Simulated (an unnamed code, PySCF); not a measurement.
# Bulk modulus of rock-salt MgO: levels of theory against measurement

Reference value: 170 GPa (measured, 0 K value with the zero-point phonon effect removed; as tabulated in Mejia-Rodriguez and Trickey (2018), arXiv:1807.09216).

```tsv
level (code)	value (GPa)	cell (Å³/atom)
PBE (unnamed code)	(withheld)	9.62
r²SCANh (unnamed code)	171	9.21
Hartree–Fock (unnamed code)	182	9.15
MP2 (PySCF)	152 ± 5	9.57
CCSD(T) (PySCF)	156 ± 5	9.50
```

**Question.** Complete the blanks.

**Answer.** 
- PBE (unnamed code), value (GPa): 149

Errors against the reference: PBE -12.4 %, r²SCANh +0.6 %, Hartree–Fock +7.1 %, MP2 -10.6 %, CCSD(T) -8.2 %.

r²SCANh (+0.6 %) comes nearest. PBE (-12.4 %) lies farthest by the printed values, but MP2's bar of 5 GPa is wide enough that MP2 could lie as far. Within 15 %: PBE, r²SCANh, Hartree–Fock, MP2, CCSD(T).

A ± on a computed value is a rough bar: the spread of its extrapolation, a floor set from checks against published values, or a statistical error. MP2 and CCSD(T) leave the 2s and 2p shells of Mg out of the correlation, and their bars don't cover what that shifts. Each level is taken at its own relaxed cell. Cutoffs and k meshes differ between the levels. The unnamed code's density-functional and Hartree–Fock values are scalar-relativistic unless marked +SOC, with PAW data made under PBE.

Differences are worked out from the printed values.
